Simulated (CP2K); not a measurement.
**C3H6 (propene): r2SCAN/cc-pVDZ**

We compute a single-point energy of C3H6 (propene). 

The results are computed with CP2K 2026.2.

1 further run of the same task is left out (set aside as unsound or not needed).

**The experiment to reproduce.**

From NIST CCCBDB, for the gas: dipole moment 0.36 D.

The runs below are set against these values where they give the same quantity.

### 1 Starting point

C3H6: 9 atoms, total charge 0, spin state singlet. SMILES: `C=CC`. Geometry: relaxed at PBE0-D4/def2-TZVP.

Bond lengths: C1–C2 1.325 Å, C2–C3 1.490 Å, C1–H4 1.086 Å, C1–H5 1.084 Å, C2–H6 1.088 Å, C3–H7 1.095 Å, C3–H8 1.095 Å, C3–H9 1.092 Å. Some angles: C1–C2–C3 125.1°, C1–C2–H6 118.7°, C3–C2–H6 116.2°, C2–C1–H4 121.4°, C2–C1–H5 121.6°, C2–C3–H7 111.0°, C2–C3–H8 111.0°, C2–C3–H9 111.5°, H4–C1–H5 117.0°, H7–C3–H8 106.6°.

### 2 The energy at r2SCAN/cc-pVDZ

Input file molecule.inp:

```
&GLOBAL
   PROJECT molecule
   RUN_TYPE ENERGY
   PRINT_LEVEL MEDIUM
&END GLOBAL

&FORCE_EVAL
   METHOD Quickstep
   &DFT
      BASIS_SET_FILE_NAME ./cc_pvdz.basis
      POTENTIAL_FILE_NAME POTENTIAL
      &QS
         METHOD GAPW
         EPS_DEFAULT 1.0E-10
      &END QS
      &MGRID
         CUTOFF 280
         REL_CUTOFF 50
         NGRIDS 4
      &END MGRID
      &POISSON
         PERIODIC NONE
         POISSON_SOLVER MULTIPOLE
      &END POISSON
      &SCF
         SCF_GUESS ATOMIC
         EPS_SCF 1.0E-07
         MAX_SCF 80
         ADDED_MOS 5
         &DIAGONALIZATION
            ALGORITHM STANDARD
         &END DIAGONALIZATION
         &MIXING
            METHOD PULAY_MIXING
            ALPHA 0.2
            NBUFFER 4
         &END MIXING
      &END SCF
      &XC
         &XC_FUNCTIONAL
            &MGGA_X_R2SCAN
            &END MGGA_X_R2SCAN
            &MGGA_C_R2SCAN
            &END MGGA_C_R2SCAN
         &END XC_FUNCTIONAL
      &END XC
      &PRINT
         &MOMENTS
            PERIODIC F
            REFERENCE COM
            MAX_MOMENT 1
         &END MOMENTS
         &MO ON
            ENERGIES T
            OCCUPATION_NUMBERS T
            NDIGITS 6
            &EACH
               QS_SCF 0
            &END EACH
            ADD_LAST NUMERIC
         &END MO
         &LOWDIN ON
         &END LOWDIN
         &HIRSHFELD OFF
         &END HIRSHFELD
      &END PRINT
   &END DFT
   # atoms, cell and kinds
   &SUBSYS
      # vacuum box
      &CELL
         ABC 10.4 9.6 9.8
         PERIODIC NONE
      &END CELL
      &COORD
         C      4.257800     5.491850     4.345250
         C      5.544800     5.204050     4.478050
         C      6.132100     4.394150     5.581850
         H      3.522400     5.140450     5.062850
         H      3.891700     6.087550     3.517250
         H      6.244200     5.579250     3.733150
         H      6.648800     3.512450     5.189750
         H      6.877600     4.971150     6.138250
         H      5.365300     4.058650     6.282750
      &END COORD
      &KIND C
         BASIS_SET cc-pVDZ
         POTENTIAL ALL
         LEBEDEV_GRID 194
         RADIAL_GRID 100
      &END KIND
      &KIND H
         BASIS_SET cc-pVDZ
         POTENTIAL ALL
         LEBEDEV_GRID 194
         RADIAL_GRID 100
      &END KIND
   &END SUBSYS
&END FORCE_EVAL
```

On the command line:

```sh
$ OMP_NUM_THREADS=1 cp2k.psmp molecule.inp > molecule.out
```

Log:

```text
CP2K| version string:                                       CP2K version 2026.2
 CP2K| Input file name                                              molecule.inp

 GLOBAL| Basis set file name                                     ./cc_pvdz.basis
 GLOBAL| Potential file name                                           POTENTIAL
 GLOBAL| Coordinate file name                                      __STD_INPUT__
 GLOBAL| Method name                                                        CP2K
 GLOBAL| Project name                                                   molecule
 GLOBAL| Run type                                                         ENERGY
 GLOBAL| FFT library                                                       FFTW3
 GLOBAL| Diagonalization library                                       ScaLAPACK
 GLOBAL| Global print level                                               MEDIUM
 GLOBAL| Total number of message passing processes                             1
 GLOBAL| Number of threads for this process                                    1
 GLOBAL| CPU model name                          AMD EPYC 9R45 96-Core Processor

 CELL| Volume [angstrom^3]:                                           978.432000
 CELL| Vector a [angstrom]:      10.400     0.000     0.000   |a| =    10.400000
 CELL| Vector b [angstrom]:       0.000     9.600     0.000   |b| =     9.600000
 CELL| Vector c [angstrom]:       0.000     0.000     9.800   |c| =     9.800000
 CELL| Angle (b,c), alpha [degree]:                                    90.000000
 CELL| Angle (a,c), beta  [degree]:                                    90.000000
 CELL| Angle (a,b), gamma [degree]:                                    90.000000
 CELL| Numerically orthorhombic:                                             YES
 CELL| Periodicity                                                          NONE

 GENERATE|  Preliminary Number of Bonds generated:                             0
 GENERATE|  Achieved consistency in connectivity generation.

 PW_GRID| Information for grid number                                          1
 PW_GRID| Cutoff [a.u.]                                                     29.4
 PW_GRID| spherical cutoff:                                                   NO
 PW_GRID|   Bounds   1              0      49                Points:          50
 PW_GRID|   Bounds   2              0      49                Points:          50
 PW_GRID|   Bounds   3              0      49                Points:          50
 PW_GRID| Volume element (a.u.^3)  0.5282E-01     Volume (a.u.^3)      6602.7865
 PW_GRID| Grid span                                                    HALFSPACE

 DFT| Spin restricted Kohn-Sham (RKS) calculation                            RKS
 DFT| Multiplicity                                                             1
 DFT| Number of spin states                                                    1
 DFT| Charge                                                                   0
 DFT| Self-interaction correction (SIC)                                       NO
 DFT| Cutoffs: density                                              1.000000E-10
 DFT|          gradient                                             1.000000E-10
 DFT|          tau                                                  1.000000E-10
 DFT|          cutoff_smoothing_range                               0.000000E+00
 DFT| XC density smoothing                                                  NONE
 DFT| XC derivatives                                                          PW

 FUNCTIONAL| MGGA_X_R2SCAN:
 FUNCTIONAL| {scale=1.000, spin-unpolarized}
 FUNCTIONAL| MGGA_C_R2SCAN:
 FUNCTIONAL| {scale=1.000, spin-unpolarized}

 QS| Method:                                                                GAPW
 QS| Density plane wave grid type                        NON-SPHERICAL FULLSPACE
 QS| Number of grid levels:                                                    4
 QS| Density cutoff [a.u.]:                                                140.0
 QS| Multi grid cutoff [a.u.]: 1) grid level                               140.0
 QS|                           2) grid level                                46.7
 QS|                           3) grid level                                15.6
 QS|                           4) grid level                                 5.2
 QS| Grid level progression factor:                                          3.0
 QS| Relative density cutoff [a.u.]:                                        25.0
 QS| Interaction thresholds: eps_pgf_orb:                                1.0E-05
 QS|                         eps_filter_matrix:                          0.0E+00
 QS|                         eps_core_charge:                            1.0E-12
 QS|                         eps_rho_gspace:                             1.0E-10
 QS|                         eps_rho_rspace:                             1.0E-10
 QS|                         eps_gvg_rspace:                             1.0E-05
 QS|                         eps_ppl:                                    1.0E-02
 QS|                         eps_ppnl:                                   1.0E-07
 QS| GAPW|      One center basis from orbital basis primitives
 QS| GAPW|                   eps_fit:                                    1.0E-04
 QS| GAPW|                   eps_iso:                                    1.0E-12
 QS| GAPW|                   eps_svd:                                    1.0E-08
 QS| GAPW|                   eps_cpc:                                    1.0E-10
 QS| GAPW|   atom-r-grid: quadrature:                                     GC_LOG
 QS| GAPW|      atom-s-grid:  max l :                                          4
[... 147 lines left out ...]
  Step     Update method      Time    Convergence         Total energy    Change
[... 1 line left out ...]
  Decoupling Energy:                                               0.0000024669
[... 1 line left out ...]
  Decoupling Energy:                                              -0.0009196336
[... 1 line left out ...]
  Decoupling Energy:                                              -0.0001327565
[... 1 line left out ...]
  Decoupling Energy:                                              -0.0000411944
[... 1 line left out ...]
  Decoupling Energy:                                              -0.0000081357
[... 1 line left out ...]
  Decoupling Energy:                                              -0.0000015187
[... 1 line left out ...]
  Decoupling Energy:                                               0.0000048927
[... 1 line left out ...]
  Decoupling Energy:                                               0.0000038119
[... 1 line left out ...]
  Decoupling Energy:                                               0.0000033333
[... 1 line left out ...]
  Decoupling Energy:                                               0.0000031265
[... 1 line left out ...]
  Decoupling Energy:                                               0.0000032549
[... 1 line left out ...]
  Decoupling Energy:                                               0.0000034667
[... 1 line left out ...]
  Decoupling Energy:                                               0.0000034096
[... 1 line left out ...]
  Decoupling Energy:                                               0.0000034462
[... 1 line left out ...]
  Decoupling Energy:                                               0.0000034489
[... 1 line left out ...]
  Decoupling Energy:                                               0.0000034492
[... 1 line left out ...]
  Decoupling Energy:                                               0.0000034478
[... 1 line left out ...]
  Decoupling Energy:                                               0.0000034466
    18 Pulay/Diag. 0.20E+00    0.8     0.00000842      -117.8285938056  3.22E-06
  Decoupling Energy:                                               0.0000034464
    19 Pulay/Diag. 0.20E+00    0.8     0.00000253      -117.8285971371 -3.33E-06
  Decoupling Energy:                                               0.0000034459
    20 Pulay/Diag. 0.20E+00    0.8     0.00000352      -117.8285970431  9.40E-08
  Decoupling Energy:                                               0.0000034458
    21 Pulay/Diag. 0.20E+00    0.8     0.00000282      -117.8285974739 -4.31E-07
  Decoupling Energy:                                               0.0000034458
    22 Pulay/Diag. 0.20E+00    0.8     0.00000067      -117.8285978751 -4.01E-07
  Decoupling Energy:                                               0.0000034458
    23 Pulay/Diag. 0.20E+00    0.8     0.00000017      -117.8285978469  2.82E-08
  Decoupling Energy:                                               0.0000034458
    24 Pulay/Diag. 0.20E+00    0.8     0.00000014      -117.8285978691 -2.22E-08
  Decoupling Energy:                                               0.0000034457
    25 Pulay/Diag. 0.20E+00    0.8     0.00000011      -117.8285978256  4.35E-08
  Decoupling Energy:                                               0.0000034457
    26 Pulay/Diag. 0.20E+00    0.8     0.00000006      -117.8285977839  4.17E-08

  *** SCF run converged in    26 steps ***

  Electronic density on regular grids:        -18.3717184415        5.6282815585
  Core density on regular grids:               24.0000000000        0.0000000000
  Hard and soft densities (Lebedev):          -46.8625023338      -41.2342210314
  Total Rho_soft + Rho1_hard - Rho1_soft      -23.9999997440
  Total charge density (r-space):               0.0000002560
  Total Rho_soft + Rho0_soft (g-space):         0.0000001951

  Overlap energy of the core charge distribution:               0.00001096533014
  Self energy of the core charge distribution:                -95.80108361036999
  Core Hamiltonian energy:                                    -19.01500388824191
  Hartree energy:                                              39.03036411527870
  Exchange-correlation energy:                                 -7.55984053276180

  GAPW| Exc from hard and soft atomic rho1:                   -10.85689859449318
  GAPW| local Eh = 1 center integrals:                        -23.62614623863159

  Total energy:                                              -117.82859778388963

 MO| EIGENVALUES AND OCCUPATION NUMBERS
 MO|
 MO|  Index      Eigenvalue [a.u.]        Eigenvalue [eV]             Occupation
 MO|      1             -10.047932            -273.418123               2.000000
 MO|      2             -10.041897            -273.253906               2.000000
 MO|      3             -10.033069            -273.013682               2.000000
[... 13 lines of this table left out ...]
 MO|     17               0.149586               4.070431               0.000000
 MO| Sum:                                                              24.000000
 MO| E(Fermi):           -0.231664 a.u.         -6.303910 eV
 MO| Band gap:            0.228084 a.u.          6.206475 eV

 !-----------------------------------------------------------------------------!
                     Mulliken Population Analysis

 #  Atom  Element  Kind  Atomic population                           Net charge
       1     C        1          6.016827                             -0.016827
       2     C        1          6.156630                             -0.156630
       3     C        1          6.011221                             -0.011221
[... 5 lines of this table left out ...]
       9     H        2          0.968525                              0.031475
 # Total charge                             24.000000                 -0.000000

 !-----------------------------------------------------------------------------!

 LOWDIN POPULATION ANALYSIS

 #  Atom  Element  Kind  Atomic population                           Net charge
       1     C        1          6.306307                             -0.306307
       2     C        1          6.164797                             -0.164797
       3     C        1          6.430628                             -0.430628
[... 5 lines of this table left out ...]
       9     H        2          0.848737                              0.151263
 # Total charge                             24.000000                 -0.000000

 ELECTRIC/MAGNETIC MOMENTS
  Reference Point [Bohr]             10.06821355      9.46775701      9.12434086
  Charges
    Electronic=    -24.00000000    Core=    24.00000000    Total=    -0.00000000
  Dipoles are based on the traditional operator.
  Dipole moment [Debye]
    X=  0.3831360E+00 Y= -0.1731896E+00 Z=  0.1717707E+00  Total=      0.4541949

 ENERGY| Total FORCE_EVAL ( QS ) energy [hartree]           -117.828597783889634

 MEMORY| Estimated peak process memory [MiB]                                 813

 -------------------------------------------------------------------------------
 ----                             MULTIGRID INFO                            ----
 -------------------------------------------------------------------------------
 count for grid        1:           7679          cutoff [a.u.]          140.00
 count for grid        2:           1170          cutoff [a.u.]           46.67
 count for grid        3:            499          cutoff [a.u.]           15.56
 count for grid        4:             28          cutoff [a.u.]            5.19
 total gridlevel count  :           9376

 -------------------------------------------------------------------------------
 -                                                                             -
 -                                T I M I N G                                  -
 -                                                                             -
 -------------------------------------------------------------------------------
 SUBROUTINE                       CALLS  ASD         SELF TIME        TOTAL TIME
                                MAXIMUM       AVERAGE  MAXIMUM  AVERAGE  MAXIMUM
 CP2K                                 1  1.0    0.007    0.007   21.500   21.500
 qs_energies                          1  2.0    0.000    0.000   21.335   21.335
 scf_env_do_scf                       1  3.0    0.000    0.000   21.106   21.106
 scf_env_do_scf_inner_loop           26  4.0    0.002    0.002   21.106   21.106
 qs_ks_update_qs_env                 26  5.0    0.000    0.000   17.427   17.427
 rebuild_ks_matrix                   26  6.0    0.000    0.000   17.425   17.425
 qs_ks_build_kohn_sham_matrix        26  7.0    0.004    0.004   17.425   17.425
 qs_vxc_create                       26  8.0    0.000    0.000    8.862    8.862
 xc_vxc_pw_create                    26  9.0    0.079    0.079    8.861    8.861
 xc_functional_eval                 988 10.1    0.002    0.002    8.023    8.023
 libxc_lda_eval                     988 11.1    8.017    8.017    8.021    8.021
 xc_rho_set_and_dset_create          26 10.0    0.076    0.076    7.064    7.064
 fft_wrap_pw1pw2                    737  9.8    0.005    0.005    6.445    6.445
 fft_wrap_pw1pw2_140                419 11.1    0.099    0.099    5.806    5.806
 calculate_vxc_atom                  26  8.0    0.475    0.475    5.170    5.170
 -------------------------------------------------------------------------------

 -------------------------------------------------------------------------------
```

Wall time 23 s (1 thread of AMD EPYC 9R45 (Zen 5), shared host); peak memory 0.79 GiB.

### 3 What came out

Level: r2SCAN/cc-pVDZ.

| quantity | value |
| --- | --- |
| total energy | -117.82860 Eh |
| dipole moment | 0.45 D |
| HOMO energy | -6.30 eV |
| LUMO energy | -0.10 eV |
| HOMO–LUMO gap | 6.21 eV |

What this shows: Experiment gives 0.36 D for the dipole moment (NIST CCCBDB), so the computed value is 0.09 D (26 %) too high.
